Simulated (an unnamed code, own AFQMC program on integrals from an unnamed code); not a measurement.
# SiH₃O (doublet): AFQMC on the coupled-cluster ladder at scale of all distances = 1.972, cc-pVDZ, part 2 of 2

unnamed code, Gaussian basis, and an in-house AFQMC program on its integrals; all values are calculated; cc-pVDZ, frozen cores. Earlier steps stand in the parts before.

## 9. Phaseless AFQMC, CISD trial on UHF

It reads the integrals that the CCSD(T) run on this determinant wrote.

Launch:

```sh
$ afqmc ham --method phaseless --trial cisd --walkers 60 --populations 1 --least-time 40 --time-step 0.005 --steps-per-block 50 --equilibration-blocks 40 --max-blocks 300 --target-error 0.00086 --factor-cut 1e-05 --start spin_pure --seed 3442 --release-times 0.24,0.51,0.99,1.62,2.4 --release-step 0.03 --release-every 4 --taylor-order 6
```

Log:

```text
orbitals 41  electrons 7 6  factors 243 of 448
reference energy -365.15096242 Eh
CCSD correlation -0.20734747 Eh in 47 cycles, weight of the determinant in the CISD state 0.7099
energy of the start -365.262077 Eh
 block  time / (1/Eh)  mean weight  energy / Eh
     1     0.250  1.0011  -365.317068
     2     0.500  0.9995  -365.346276
     3     0.750  1.0008  -365.356250
     4     1.000  0.9973  -365.362060
     5     1.250  1.0011  -365.370485
     6     1.500  0.9967  -365.380762
     7     1.750  1.0005  -365.367598
     8     2.000  1.0014  -365.362938
     9     2.250  0.9988  -365.358650
    10     2.500  0.9977  -365.361565
    13     3.250  0.9988  -365.376891
    19     4.750  1.0007  -365.371772
    25     6.250  0.9990  -365.393526
    31     7.750  0.9986  -365.378344
    37     9.250  0.9988  -365.374701
    43    10.750  0.9998  -365.357872
    49    12.250  0.9963  -365.378971
    55    13.750  1.0005  -365.372735
    61    15.250  0.9979  -365.375043
    67    16.750  1.0022  -365.370081
    73    18.250  1.0017  -365.375694
    79    19.750  1.0036  -365.370424
    85    21.250  1.0028  -365.388426
    91    22.750  0.9993  -365.373713
    97    24.250  0.9986  -365.351179
   103    25.750  0.9988  -365.373107
   109    27.250  1.0021  -365.376949
   115    28.750  1.0025  -365.352333
   121    30.250  1.0011  -365.368488
   127    31.750  0.9976  -365.364878
   133    33.250  1.0012  -365.372723
   139    34.750  0.9960  -365.382600
   145    36.250  0.9979  -365.361202
   151    37.750  0.9998  -365.373943
   157    39.250  1.0004  -365.366672
   163    40.750  1.0001  -365.364579
   169    42.250  0.9992  -365.372133
   175    43.750  0.9978  -365.366379
   181    45.250  1.0032  -365.380376
   187    46.750  0.9977  -365.378039
   193    48.250  1.0025  -365.369700
   199    49.750  1.0012  -365.372644
   205    51.250  0.9971  -365.368137
   211    52.750  0.9987  -365.377892
   217    54.250  1.0033  -365.372672
   223    55.750  1.0017  -365.378559
   229    57.250  0.9994  -365.356829
   235    58.750  0.9955  -365.375730
   241    60.250  0.9996  -365.368257
   247    61.750  1.0025  -365.366328
   253    63.250  0.9985  -365.371020
   259    64.750  1.0034  -365.364108
   265    66.250  1.0026  -365.374079
blocks merged  error / Eh  count
     1  0.000691  230
     2  0.000771  115
     4  0.000857  57
     8  0.000842  28
    16  0.000645  14
released: time / (1/Eh)  energy / Eh  error  mean overlap
  0.24  -365.373844  0.001448  1.0098
  0.51  -365.374716  0.001650  1.0178
  0.99  -365.379101  0.002144  0.9997
  1.62  -365.379563  0.002876  0.9863
  2.40  -365.373306  0.004776  1.0212
energy -365.371757 +/- 0.000857 Eh
```

Energy -9942.2720 ± 0.0233 eV. Caveats: constraint bias not in the error; large difference.

## 10. CCSD(T) on ROHF

Contents of in.yaml:

```yaml
crystal:
  periodic: [false, false, false]
  atoms:
    - {symbol: Si, position_ang: [-0.170823, -0.063649, 1.142058]}
    - {symbol: O, position_ang: [0.174504, 0.196511, -2.087625]}
    - {symbol: H, position_ang: [1.266996, -2.421802, 2.185729]}
    - {symbol: H, position_ang: [0.958345, 2.403051, 2.257739]}
    - {symbol: H, position_ang: [-0.235463, -1.327024, -3.128432]}
basis:
  gaussian: {orbitals: cc-pVDZ}
magnetization: {spin_polarized: false, initial_magnetization: 1}
correlation: {method: ccsd_t, electrons: outside_noble_gas, hamiltonian_folder: ham}
```

Launch:

```sh
$ dft run in.yaml --threads 1 --pin off --events-out ev --progress --plain --max-ram 1382MiB
```

Log, cut to the lines that bear on the results:

```text
Functional definition: HF
  name "HF"
  cite "Fock, Z. Phys. 61, 126 (1930) doi:10.1007/BF01340294"
  parent pbe
[...]
448 factors; integrals over basis functions are off by at most 1.2e-3 eV
[...]
mean field -9930.33434808 eV, -364.9330562696 hartree, gradient 4.8e-6 eV, S^2 0.750000; 12 other end points of the search recorded, 0 dependent functions left out
[...]
determinant -9930.33434808 eV, -364.9330562696 hartree, with singles and doubles -9941.70797597 eV, -365.3510293852 hartree
determinant -9930.23073328 eV, -364.9292484960 hartree, with singles and doubles -9941.60345939 eV, -365.3471884719 hartree
determinant -9929.58947512 eV, -364.9056826931 hartree, with singles and doubles -9938.99954185 eV, -365.2514962670 hartree
determinant -9929.05930374 eV, -364.8861992543 hartree, with singles and doubles -9940.40547205 eV, -365.3031632489 hartree
[...]
determinant -9930.23073328 eV, -364.9292484960 hartree, with singles and doubles -9941.67611743 eV, -365.3498586056 hartree
determinant -9929.05930374 eV, -364.8861992543 hartree, with singles and doubles -9940.91543058 eV, -365.3219038792 hartree
unrestricted determinant -9936.26387662 eV, -365.1509624244 hartree, S^2 3.4430
6 core orbitals not correlated: weight in the atoms' cores, before any rotation towards them, 1.000 or more for the frozen orbitals, at most 0.000 for the correlated occupied ones
reference -9930.33434808 eV, -364.9330562696 hartree; 7, 6 occupied and 34, 35 virtual orbitals, 448 factors
second order -8.39420666 eV of doubles, -0.08199256 eV of singles
cycle   1  -9.38030877 eV  change    -1.3e0 eV  update   2.0e-1
[...]
cycle  59  -11.43081238 eV  change    2.5e-6 eV  update   4.9e-6
perturbative correction -0.65356772 eV, -0.0240181705 hartree
WARN: these amplitudes may be one of several solutions (largest doubles amplitude 0.29, level shift 0.93 eV)
Total energy: -9942.41872818 eV, -365.3771490471 hartree
```

It took 36 s on 1 thread of Arm Neoverse V2, shared host.

From the report: correlation -12.0844 eV; T1 0.087; largest double amplitude 0.29. The report flags that the cluster equations may have other roots.

This run also writes the integrals to the folder ham.

## 11. Phaseless AFQMC, CISD trial on ROHF

It reads the integrals that the CCSD(T) run on this determinant wrote.

Launch:

```sh
$ afqmc ham --method phaseless --trial cisd --walkers 60 --populations 1 --least-time 40 --time-step 0.005 --steps-per-block 50 --equilibration-blocks 40 --max-blocks 300 --target-error 0.00086 --factor-cut 1e-05 --start spin_pure --seed 3442 --release-times 0.24,0.51,0.99,1.62,2.4 --release-step 0.03 --release-every 4 --taylor-order 6
```

Log:

```text
orbitals 41  electrons 7 6  factors 243 of 448
reference energy -364.93305627 Eh
CCSD correlation -0.42007394 Eh in 59 cycles, weight of the determinant in the CISD state 0.5153
energy of the start -365.353130 Eh
 block  time / (1/Eh)  mean weight  energy / Eh
     1     0.250  1.0000  -365.338300
     2     0.500  0.9984  -365.336339
     3     0.750  1.0008  -365.330886
     4     1.000  0.9960  -365.340279
     5     1.250  1.0010  -365.343716
     6     1.500  0.9973  -365.365709
     7     1.750  0.9999  -365.343997
     8     2.000  0.9987  -365.341887
     9     2.250  0.9985  -365.343903
    10     2.500  0.9984  -365.355698
    17     4.250  1.0007  -365.350050
    25     6.250  1.0008  -365.390285
    33     8.250  0.9999  -365.354358
    41    10.250  0.9994  -365.354279
    49    12.250  0.9958  -365.383138
    57    14.250  0.9965  -365.381029
    65    16.250  0.9972  -365.346574
    73    18.250  1.0014  -365.347370
    81    20.250  0.9995  -365.377703
    89    22.250  1.0023  -365.364333
    97    24.250  0.9995  -365.335195
   105    26.250  0.9986  -365.349768
   113    28.250  0.9986  -365.356551
   121    30.250  1.0005  -365.350756
   129    32.250  1.0039  -365.354705
   137    34.250  1.0019  -365.328010
   145    36.250  1.0067  -365.327379
   153    38.250  1.0027  -365.365138
   161    40.250  0.9990  -365.322436
   169    42.250  0.9991  -365.365440
   177    44.250  0.9987  -365.327257
   185    46.250  1.0026  -365.355636
   193    48.250  1.0020  -365.381517
   201    50.250  1.0011  -365.338930
   209    52.250  1.0007  -365.356903
   217    54.250  1.0054  -365.333180
   225    56.250  0.9975  -365.393728
   233    58.250  0.9999  -365.364868
   241    60.250  0.9966  -365.325452
   249    62.250  1.0033  -365.359514
   257    64.250  1.0018  -365.344461
   265    66.250  1.0024  -365.346926
   273    68.250  1.0000  -365.321409
   281    70.250  1.0026  -365.353468
   289    72.250  0.9992  -365.361458
   297    74.250  0.9992  -365.343441
   305    76.250  1.0002  -365.344620
   313    78.250  0.9989  -365.345951
   321    80.250  0.9989  -365.370903
   329    82.250  0.9926  -365.362871
   337    84.250  0.9951  -365.359590
blocks merged  error / Eh  count
     1  0.001043  300
     2  0.001239  150
     4  0.001442  75
     8  0.001638  37
    16  0.002001  18
    32  0.002044  9
released: time / (1/Eh)  energy / Eh  error  mean overlap
  0.24  -365.354488  0.002182  1.0077
  0.51  -365.359367  0.003129  0.9977
  0.99  -365.364701  0.003801  0.9934
  1.62  -365.367589  0.004627  0.9913
  2.40  -365.368695  0.009826  1.0088
energy -365.354003 +/- 0.002001 Eh
```

Hardware: 1 thread of Arm Neoverse V2, shared host.

Energy -9941.7889 ± 0.0545 eV. Caveats: constraint bias not in the error; error above the target; other roots.

## 12. AFQMC on the ladder

On the UHF determinant, counted from CCSD(T) (a yardstick, not exact):

| level | energy (eV) | from CCSD(T) (meV) | statistical error (meV) |
| --- | --- | --- | --- |
| HF | -9936.2639 | +5841.5 |  |
| MP2 | -9940.5461 | +1559.3 |  |
| CCSD | -9941.9061 | +199.2 |  |
| CCSD(T) | -9942.1053 | 0.0 |  |
| Phaseless AFQMC, CISD trial, step 0.005, 60 walkers | -9942.2720 | -166.6 | 23.3 |

On the ROHF determinant, counted from CCSD(T) (a yardstick, not exact):

| level | energy (eV) | from CCSD(T) (meV) | statistical error (meV) |
| --- | --- | --- | --- |
| HF | -9930.3343 | +12084.4 |  |
| MP2 | -9938.8105 | +3608.2 |  |
| CCSD | -9941.7652 | +653.6 |  |
| CCSD(T) | -9942.4187 | 0.0 |  |
| Phaseless AFQMC, CISD trial, step 0.005, 60 walkers | -9941.7889 | +629.8 | 54.5 |

The functionals' totals stand on their own zeros and serve differences with other points: PBE -9953.450 eV; r2SCAN -9957.824 eV; PBE0 -9953.784 eV; B3LYP -9960.238 eV; wB97M-V -9957.447 eV; B2PLYP -9954.019 eV.

## 13. What came out

The summary covers parts 1 to 2.

| quantity | value |
| --- | --- |
| Phaseless AFQMC, CISD trial on UHF from CCSD(T) | -166.6 ± 23.3 meV |
| Phaseless AFQMC, CISD trial on ROHF from CCSD(T) | +629.8 ± 54.5 meV |

On UHF the phaseless walk with the CISD trial lies -166.6 meV from CCSD(T), 7 times its error bar. On ROHF the phaseless walk with the CISD trial lies +629.8 meV from CCSD(T), 12 times its error bar. Error bars are statistical and leave out the constraint, the time step and what remains of the start.
